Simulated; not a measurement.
**BS+ (triplet): correlated methods under varied settings at distance B1–S2 = 2.775 Å**

Aim: run BS+ (triplet) at one geometry under a spread of methods and options, and see what each costs and gives.

Computed with an electronic-structure code, Gaussian basis. Level: the settings change from run to run.

### 1 What is computed

The geometry derives from a PBE0/def2-TZVP stationary point (not a proven minimum). One bond is set to the value named and the two fragments are kept rigid.

2 atoms, charge 1, spin multiplicity 3.

Atoms are counted from 1 here; the program's logs count them from 0.

No contacts short enough for the rule that draws bonds.

### 2 CASCI(4,4)/6-31G

Input file in.yaml:

```yaml
crystal:
  periodic: [false, false, false]
  atoms:
    - {symbol: B, position_ang: [0.000000, 0.000000, 0.000000]}
    - {symbol: S, position_ang: [0.000000, 0.000000, 2.775000]}
basis:
  gaussian: {orbitals: 6-31G, fitting: {mean_field: def2-universal-jkfit}}
total_charge: 1
magnetization: {spin_polarized: false, initial_magnetization: 2}
correlation: {active_space: {window: {electrons: 4, orbitals: 4}, fixed_orbitals: true, states: [{multiplicity: 3, weights: [1, 1]}, {multiplicity: 5, weights: [1]}]}}
```

On the command line:

```console
$ dft run in.yaml --threads 1 --pin off --events-out ev --progress --plain --max-ram 2393MiB
```

Standard output:

```text
Functional definition: HF
  name "HF"
  cite "Fock, Z. Phys. 61, 126 (1930) doi:10.1007/BF01340294"
  parent pbe
  exchange = exact_x
  correlation = 0
203 factors; integrals over basis functions are off by at most 2.7e-3 eV
mean field evaluation 1: about -11472.3282 eV, gradient 1.6e1 eV
mean field evaluation 2: about -11466.7893 eV, gradient 2.8e1 eV
mean field evaluation 4: about -11475.1179 eV, gradient 1.9e0 eV
mean field evaluation 8: about -11475.1612 eV, gradient 1.0e-6 eV
mean field evaluation 16: about -11475.7988 eV, gradient 1.3e-6 eV
mean field evaluation 32: about -11474.9980 eV, gradient 3.2e0 eV
mean field -11475.79876577 eV, -421.7278260662 hartree, gradient 1.3e-6 eV, S^2 2.000000; 7 other end points of the search recorded, 0 dependent functions left out
reference -11475.79876577 eV, -421.7278260662 hartree; 11, 9 occupied and 11, 13 virtual orbitals, 203 factors
state -11475.80205926 eV, -421.7279471000 hartree
state -11474.81170302 eV, -421.6915521794 hartree
state -11472.04606139 eV, -421.5899167240 hartree
WARN: the results are in doubt because the space or a class takes a part of the degenerate orbitals at -6.0157 eV
Total energy: -11474.21994123 eV, -421.6698053344 hartree
In doubt: the space or a class takes a part of the degenerate orbitals at -6.0157 eV
```

Run time: 0.36 s. Hardware: 1 thread of Intel Xeon Platinum 8259CL at 2.50GHz, shared host.

From the report: 8 determinants; active occupations (of the averaged states) 1.33, 1.33, 1.00, 0.34. The program marks this result as in doubt; its last lines say why.

### 3 CASCI(2,3)/6-31G

Input file in.yaml:

```yaml
crystal:
  periodic: [false, false, false]
  atoms:
    - {symbol: B, position_ang: [0.000000, 0.000000, 0.000000]}
    - {symbol: S, position_ang: [0.000000, 0.000000, 2.775000]}
basis:
  gaussian: {orbitals: 6-31G}
total_charge: 1
magnetization: {spin_polarized: false, initial_magnetization: 2}
correlation: {active_space: {window: {electrons: 2, orbitals: 3}, fixed_orbitals: true}}
output: {forces: true}
```

Same command.

Standard output, shortened:

```text
Functional definition: HF
  name "HF"
  cite "Fock, Z. Phys. 61, 126 (1930) doi:10.1007/BF01340294"
  parent pbe
[...]
266 factors; integrals over basis functions are off by at most 1.9e-4 eV
[...]
mean field -11475.79897915 eV, -421.7278339077 hartree, gradient 1.8e-6 eV, S^2 2.000000; 9 other end points of the search recorded, 0 dependent functions left out
reference -11475.79897915 eV, -421.7278339077 hartree; 11, 9 occupied and 11, 13 virtual orbitals, 266 factors
state -11475.79897915 eV, -421.7278339077 hartree
[...]
WARN: the results are in doubt because the space or a class takes a part of the degenerate orbitals at -6.0163 eV
Total energy: -11475.79897915 eV, -421.7278339077 hartree
Atom 0 at     0.000000     0.000000     0.000000 Å, force    -0.000000     0.000000     0.148131 eV/Å
Atom 1 at     0.000000     0.000000     2.775000 Å, force     0.000000    -0.000000    -0.148131 eV/Å
Dipole moment:     0.000000    -0.000000    -1.411219 e Å
In doubt: the space or a class takes a part of the degenerate orbitals at -6.0163 eV
```

Run time: 0.45 s. Hardware: 1 thread of Intel Xeon Platinum 8259CL at 2.50GHz, shared host.

From the report: 4 determinants; active occupations 1.00, 1.00, 0.00. With so small a space the active step adds no correlation: the energy is the mean field's. The program marks this result as in doubt; its last lines say why.

### 4 MRCISD+Q(relaxed)(10,6)/6-31G

Changes to in.yaml since step 3:

```diff
@@ -9,3 +9,2 @@
 magnetization: {spin_polarized: false, initial_magnetization: 2}
-correlation: {active_space: {window: {electrons: 2, orbitals: 3}, fixed_orbitals: true}}
-output: {forces: true}
+correlation: {method: fic_mrcisd_q_relaxed, electrons: all, active_space: {window: {electrons: 10, orbitals: 6}, states: [{multiplicity: 3, weights: [1, 1]}], root: 0}}
```

The command is unchanged.

Standard output, shortened:

```text
Functional definition: HF
  name "HF"
  cite "Fock, Z. Phys. 61, 126 (1930) doi:10.1007/BF01340294"
  parent pbe
[...]
441 factors; integrals over basis functions are off by at most 6.1e-8 eV
[...]
mean field -11475.79901526 eV, -421.7278352350 hartree, gradient 1.8e-6 eV, S^2 2.000000; 9 other end points of the search recorded, 0 dependent functions left out
reference -11475.79901526 eV, -421.7278352350 hartree; 11, 9 occupied and 11, 13 virtual orbitals, 441 factors
state -11475.77132025 eV, -421.7268174621 hartree
state -11475.14040960 eV, -421.7036319232 hartree
contracted CI cycle   1: correlation 0.00000000 eV, 0.0000000000 hartree, residual 1.03e1 eV
contracted CI cycle   2: correlation -2.09587025 eV, -0.0770218110 hartree, residual 5.53e0 eV
contracted CI cycle   3: correlation -2.38587860 eV, -0.0876794215 hartree, residual 1.84e0 eV
contracted CI cycle   4: correlation -2.42682988 eV, -0.0891843530 hartree, residual 8.47e-1 eV
[...]
contracted CI cycle   4: correlation -2.38119242 eV, -0.0875072075 hartree, residual 8.31e-1 eV
contracted CI cycle   5: correlation -2.38686116 eV, -0.0877155298 hartree, residual 2.59e-1 eV
contracted CI cycle   6: correlation -2.38794011 eV, -0.0877551806 hartree, residual 1.60e-1 eV
contracted CI cycle   7: correlation -2.38833390 eV, -0.0877696521 hartree, residual 9.62e-2 eV
contracted CI cycle   8: correlation -2.38844003 eV, -0.0877735522 hartree, residual 4.90e-2 eV
contracted CI cycle   9: correlation -2.38846215 eV, -0.0877743650 hartree, residual 2.11e-2 eV
contracted CI cycle  10: correlation -2.38846558 eV, -0.0877744912 hartree, residual 6.92e-3 eV
contracted CI cycle  11: correlation -2.38846602 eV, -0.0877745073 hartree, residual 2.64e-3 eV
contracted CI cycle  12: correlation -2.38846611 eV, -0.0877745106 hartree, residual 1.33e-3 eV
state -11475.14040960 eV, -421.7036319232 hartree; corrected -11477.80699321 eV, -421.8016270633 hartree
WARN: 3 active orbitals are nearly empty or full. The corrections depend on them more than the energy does, and are more stable in an active space without them
Total energy: -11478.49062513 eV, -421.8267500730 hartree
```

Run time: 3 s. Hardware: 1 thread of Intel Xeon Platinum 8259CL at 2.50GHz, shared host.

From the report: 8 determinants; active occupations (of the averaged states) 2.00, 2.00, 2.00, 1.50, 1.50, 1.00. 

### 5 MRCISD+Q(relaxed)(6,7)/6-31G

Input file in.yaml:

```yaml
crystal:
  periodic: [false, false, false]
  atoms:
    - {symbol: B, position_ang: [0.000000, 0.000000, 0.000000]}
    - {symbol: S, position_ang: [0.000000, 0.000000, 2.775000]}
basis:
  gaussian: {orbitals: 6-31G}
total_charge: 1
magnetization: {spin_polarized: false, initial_magnetization: 2}
hamiltonian: {pseudopotentials: {relativity: none}}
correlation: {method: fic_mrcisd_q_relaxed, electrons: valence, active_space: {window: {electrons: 6, orbitals: 7}}}
```

Same command.

Standard output, shortened:

```text
Functional definition: HF
  name "HF"
  cite "Fock, Z. Phys. 61, 126 (1930) doi:10.1007/BF01340294"
  parent pbe
[...]
266 factors; integrals over basis functions are off by at most 1.9e-4 eV
[...]
mean field -11475.79897915 eV, -421.7278339077 hartree, gradient 1.8e-6 eV, S^2 2.000000; 9 other end points of the search recorded, 0 dependent functions left out
reference -11475.79897915 eV, -421.7278339077 hartree; 11, 9 occupied and 11, 13 virtual orbitals, 266 factors
state -11477.45061893 eV, -421.7885305504 hartree
contracted CI cycle   1: correlation 0.00000000 eV, 0.0000000000 hartree, residual 5.87e0 eV
contracted CI cycle   2: correlation -0.78272478 eV, -0.0287646051 hartree, residual 1.10e0 eV
contracted CI cycle   3: correlation -0.81107582 eV, -0.0298064867 hartree, residual 3.03e-1 eV
contracted CI cycle   4: correlation -0.81326437 eV, -0.0298869145 hartree, residual 9.24e-2 eV
contracted CI cycle   5: correlation -0.81348185 eV, -0.0298949065 hartree, residual 3.88e-2 eV
contracted CI cycle   6: correlation -0.81352705 eV, -0.0298965677 hartree, residual 2.08e-2 eV
contracted CI cycle   7: correlation -0.81353914 eV, -0.0298970120 hartree, residual 9.48e-3 eV
contracted CI cycle   8: correlation -0.81354161 eV, -0.0298971028 hartree, residual 3.70e-3 eV
contracted CI cycle   9: correlation -0.81354192 eV, -0.0298971142 hartree, residual 1.37e-3 eV
state -11477.45061893 eV, -421.7885305504 hartree; corrected -11478.28118018 eV, -421.8190531131 hartree
Total energy: -11478.28118018 eV, -421.8190531131 hartree
```

It took 2.2 s on 1 thread of Intel Xeon Platinum 8259CL at 2.50GHz, shared host.

From the report: 296 determinants; active occupations 1.97, 1.84, 1.00, 1.00, 0.07, 0.06, 0.06.

### 6 CCSD on UHF/6-31G*

Input file in.yaml:

```yaml
crystal:
  periodic: [false, false, false]
  atoms:
    - {symbol: B, position_ang: [0.000000, 0.000000, 0.000000]}
    - {symbol: S, position_ang: [0.000000, 0.000000, 2.775000]}
basis:
  gaussian: {orbitals: "6-31G*"}
total_charge: 1
magnetization: {spin_polarized: true, initial_magnetization: 2}
correlation: {method: ccsd, electrons: valence}
output: {forces: true}
```

Launched as before.

Standard output, shortened:

```text
Functional definition: HF
  name "HF"
  cite "Fock, Z. Phys. 61, 126 (1930) doi:10.1007/BF01340294"
  parent pbe
[...]
305 factors; integrals over basis functions are off by at most 5.6e-4 eV
[...]
mean field -11476.12370495 eV, -421.7397673607 hartree, gradient 6.5e-8 eV, S^2 2.140157; 19 other end points of the search recorded, 0 dependent functions left out
determinant -11476.12370495 eV, -421.7397673607 hartree, with singles and doubles -11480.51139999 eV, -421.9010121795 hartree
determinant -11475.44972934 eV, -421.7149992139 hartree, with singles and doubles -11479.72104536 eV, -421.8719671826 hartree
determinant -11473.43203233 eV, -421.6408502167 hartree, with singles and doubles -11477.06176465 eV, -421.7742404189 hartree
determinant -11472.91093254 eV, -421.6217001526 hartree, with singles and doubles -11476.67840219 eV, -421.7601521084 hartree
determinant -11472.81330459 eV, -421.6181123916 hartree, with singles and doubles -11476.86538100 eV, -421.7670234530 hartree
determinant -11472.34677222 eV, -421.6009676433 hartree, with singles and doubles -11475.90849414 eV, -421.7318585094 hartree
6 core orbitals not correlated: weight in the atoms' cores, before any rotation towards them, 1.000 or more for the frozen orbitals, at most 0.000 for the correlated occupied ones
reference -11476.12370495 eV, -421.7397673607 hartree; 5, 3 occupied and 23, 25 virtual orbitals, 305 factors
second order -3.20323182 eV of doubles, -0.00000000 eV of singles
cycle   1  -4.38783863 eV  change   -1.4e-4 eV  update   2.7e-3
[...]
cycle  16  -4.39047710 eV  change   -1.3e-8 eV  update   3.6e-8
[...]
Total energy: -11480.51418205 eV, -421.9011144183 hartree
Atom 0 at     0.000000     0.000000     0.000000 Å, force    -0.000000     0.000000     0.686866 eV/Å
Atom 1 at     0.000000     0.000000     2.775000 Å, force     0.000000    -0.000000    -0.686866 eV/Å
Dipole moment:    -0.000000     0.000000    -1.140978 e Å
```

Run time: 12 s. Hardware: 1 thread of Intel Xeon Platinum 8259CL at 2.50GHz, shared host.

From the report: ⟨S²⟩ of the determinant 2.140 (pure triplet: 2.00); correlation -4.3905 eV; T1 0.035; largest double amplitude 0.11.

### 7 MP2 on UHF/def2-SVP

Input file in.yaml:

```yaml
crystal:
  periodic: [false, false, false]
  atoms:
    - {symbol: B, position_ang: [0.000000, 0.000000, 0.000000]}
    - {symbol: S, position_ang: [0.000000, 0.000000, 2.775000]}
basis:
  gaussian: {orbitals: def2-SVP}
total_charge: 1
magnetization: {spin_polarized: true, initial_magnetization: 2}
correlation: {method: mp2, electrons: valence}
```

The command is unchanged.

Standard output, shortened:

```text
Functional definition: HF
  name "HF"
  cite "Fock, Z. Phys. 61, 126 (1930) doi:10.1007/BF01340294"
  parent pbe
[...]
304 factors; integrals over basis functions are off by at most 4.0e-4 eV
[...]
mean field -11472.42357144 eV, -421.6037899623 hartree, gradient 2.3e-6 eV, S^2 2.192306; 22 other end points of the search recorded, 0 dependent functions left out
6 core orbitals not correlated: weight in the atoms' cores, before any rotation towards them, 1.000 or more for the frozen orbitals, at most 0.000 for the correlated occupied ones
reference -11472.42357144 eV, -421.6037899623 hartree; 5, 3 occupied and 21, 23 virtual orbitals, 304 factors
second order -3.24147969 eV of doubles, -0.00000000 eV of singles
Total energy: -11475.66505113 eV, -421.7229121438 hartree
```

Run time: 2 s. Hardware: 1 thread of Intel Xeon Platinum 8259CL at 2.50GHz, shared host.

From the report: ⟨S²⟩ of the determinant 2.192 (pure triplet: 2.00).

### 8 CCSD(T) on UHF/cc-pVTZ-DK

Input file in.yaml:

```yaml
crystal:
  periodic: [false, false, false]
  atoms:
    - {symbol: B, position_ang: [0.000000, 0.000000, 0.000000]}
    - {symbol: S, position_ang: [0.000000, 0.000000, 2.775000]}
basis:
  gaussian: {orbitals: cc-pVTZ-DK}
total_charge: 1
magnetization: {spin_polarized: true, initial_magnetization: 2}
correlation: {method: ccsd_t, electrons: outside_noble_gas, diis_vectors: 4}
accuracy: high
scf: {omitted_lower_state_checks: [cluster_reference]}
```

Same command.

Standard output, shortened:

```text
Functional definition: HF
  name "HF"
  cite "Fock, Z. Phys. 61, 126 (1930) doi:10.1007/BF01340294"
  parent pbe
[...]
851 factors; integrals over basis functions are off by at most 4.1e-9 eV
[...]
mean field -11506.79646124 eV, -422.8669703639 hartree, gradient 1.3e-8 eV, S^2 2.120253; 18 other end points of the search recorded, 0 dependent functions left out
6 core orbitals not correlated: weight in the atoms' cores, before any rotation towards them, 1.000 or more for the frozen orbitals, at most 0.000 for the correlated occupied ones
reference -11506.79646124 eV, -422.8669703639 hartree; 5, 3 occupied and 53, 55 virtual orbitals, 851 factors
second order -4.33293827 eV of doubles, -0.00000000 eV of singles
cycle   1  -5.07499260 eV  change   -7.4e-1 eV  update   8.6e-2
[...]
cycle  36  -5.56962985 eV  change   3.5e-10 eV  update  3.2e-10
perturbative correction -0.20480175 eV, -0.0075263255 hartree
Total energy: -11512.57089284 eV, -423.0791768112 hartree
Relativity: scalar
Checks for a lower state left out: cluster_reference
```

Run time: 15 s. Hardware: 1 thread of Intel Xeon Platinum 8259CL at 2.50GHz, shared host; peak memory 0.3 GiB.

From the report: ⟨S²⟩ of the determinant 2.120 (pure triplet: 2.00); correlation -5.7744 eV; T1 0.033; largest double amplitude 0.10.

### 9 CCSDT(Q)/6-31G

Input file in.yaml:

```yaml
crystal:
  periodic: [false, false, false]
  atoms:
    - {symbol: B, position_ang: [0.000000, 0.000000, 0.000000]}
    - {symbol: S, position_ang: [0.000000, 0.000000, 2.775000]}
basis:
  gaussian: {orbitals: 6-31G}
total_charge: 1
magnetization: {spin_polarized: false, initial_magnetization: 2}
hamiltonian: {xc: {name: PBE}}
correlation: {method: ccsdt_q, electrons: outside_noble_gas}
```

Launched as before.

Standard output, shortened:

```text
Functional definition: PBE
  name "PBE"
  cite "Perdew, Burke & Ernzerhof, Phys. Rev. Lett. 77, 3865 (1996) doi:10.1103/PhysRevLett.77.3865"
  parent pbe
[...]
441 factors; integrals over basis functions are off by at most 6.1e-8 eV
[...]
mean field -11490.13575924 eV, -422.2547008582 hartree, gradient 1.9e-6 eV, S^2 2.000000; 5 other end points of the search recorded, 0 dependent functions left out
[...]
6 core orbitals not correlated: weight in the atoms' cores, before any rotation towards them, 1.000 or more for the frozen orbitals, at most 0.000 for the correlated occupied ones
reference -11475.33384264 eV, -421.7107404564 hartree; 5, 3 occupied and 11, 13 virtual orbitals, 441 factors
second order -1.70037269 eV of doubles, -0.33115129 eV of singles
cycle   1  -2.30731587 eV  change   -2.9e-1 eV  update   1.1e-1
[...]
cycle  22  -2.86875442 eV  change   -3.7e-7 eV  update   6.0e-7
perturbative correction -0.00129261 eV, -0.0000475024 hartree
Total energy: -11478.20388967 eV, -421.8162127393 hartree
```

Run time: 6.5 s. Hardware: 1 thread of Intel Xeon Platinum 8259CL at 2.50GHz, shared host.

From the report: correlation -2.8700 eV; T1 0.039; largest double amplitude 0.13. The orbitals are Kohn-Sham ones, so correlation energy and T1 don't compare with those on Hartree-Fock orbitals.

### 10 CCSDT(Q)/B/6-31++G**

Input file in.yaml:

```yaml
crystal:
  periodic: [false, false, false]
  atoms:
    - {symbol: B, position_ang: [0.000000, 0.000000, 0.000000]}
    - {symbol: S, position_ang: [0.000000, 0.000000, 2.775000]}
basis:
  gaussian: {orbitals: "6-31++G**", fitting: {mean_field: def2-universal-jkfit}}
total_charge: 1
magnetization: {spin_polarized: false, initial_magnetization: 2}
hamiltonian: {xc: {name: r2SCAN}, pseudopotentials: {relativity: scalar}}
correlation: {method: ccsdt_q_b, electrons: valence}
scf: {lower_state_search: off}
```

Same command.

Standard output, shortened:

```text
Functional definition: r2SCAN
  name "r2SCAN"
  cite "Furness, Kaplan, Ning, Perdew & Sun, J. Phys. Chem. Lett. 11, 8208 (2020) doi:10.1021/acs.jpclett.0c02405"
  cite "Furness, Kaplan, Ning, Perdew & Sun, J. Phys. Chem. Lett. 11, 9248 (2020) doi:10.1021/acs.jpclett.0c03077"
  parent r2scan
[...]
203 factors; integrals over basis functions are off by at most 9.3e-2 eV
[...]
mean field -11521.13398465 eV, -423.3938646310 hartree, gradient 5.3e-6 eV, S^2 2.000000; 0 other end points of the search recorded, 0 dependent functions left out
6 core orbitals not correlated: weight in the atoms' cores, before any rotation towards them, 1.000 or more for the frozen orbitals, at most 0.000 for the correlated occupied ones
reference -11502.04984449 eV, -422.6925354156 hartree; 5, 3 occupied and 31, 33 virtual orbitals, 203 factors
second order -3.59985423 eV of doubles, -0.31007568 eV of singles
cycle   1  -4.40634022 eV  change   -5.1e-1 eV  update   1.1e-1
[...]
cycle  22  -5.03557835 eV  change   -8.1e-7 eV  update   7.5e-7
perturbative correction -0.00758806 eV, -0.0002788560 hartree
Total energy: -11507.09301090 eV, -422.8778683628 hartree
Relativity: scalar
Checks for a lower state left out: stability, starts, cluster_reference, orbital_swaps, neighbouring_geometries, increment
```

Wall time 14 s (1 thread of Intel Xeon Platinum 8259CL at 2.50GHz, shared host).

From the report: correlation -5.0432 eV; T1 0.033; largest double amplitude 0.13. The orbitals are Kohn-Sham ones, so correlation energy and T1 don't compare with those on Hartree-Fock orbitals.

### 11 All runs side by side

Where basis and cores are those of an earlier FCI/6-31G run (-11478.2779 eV), and the state is the same kind, the miss against it is given. † marks a result that the program doubts.

```csv
level,correlated,functions,energy (eV),from FCI (meV),time
"CASCI(4,4)/6-31G (mean of several states) †",,22,-11474.2199,,0.36 s
"CASCI(2,3)/6-31G †",,22,-11475.7990,2478.9,0.45 s
"MRCISD+Q(relaxed)(10,6)/6-31G (lowest root of an average) †",all,22,-11478.4906,,3 s
"MRCISD+Q(relaxed)(6,7)/6-31G",valence,22,-11478.2812,,2.2 s
CCSD on UHF/6-31G*,valence,34,-11480.5142,,12 s
MP2 on UHF/def2-SVP,valence,32,-11475.6651,,2 s
CCSD(T) on UHF/cc-pVTZ-DK,outside noble gas,64,-11512.5709,,15 s
CCSDT(Q)/6-31G (on PBE orbitals),outside noble gas,22,-11478.2039,74.0,6.5 s
"CCSDT(Q)/B/6-31++G** (on r2SCAN orbitals, relativity set)",valence,42,-11507.0930,,14 s
```

### 12 Outcome

| quantity | value |
| --- | --- |
| runs | 9 |
| quickest | CASCI(4,4)/6-31G (mean of several states) †, 0.36 s |
| slowest | CCSD(T) on UHF/cc-pVTZ-DK, 15 s |

**Reading.** Total energies in different bases, with other cores or another treatment of relativity can't be set against each other. CCSD(T) on UHF/cc-pVTZ-DK took 42 times as long as CASCI(4,4)/6-31G (mean of several states) †; the jobs differ in more than the method. Hartree-Fock, CASSCF and CASCI lack dynamic correlation by design. Cores frozen from Kohn-Sham orbitals shift the total energy.
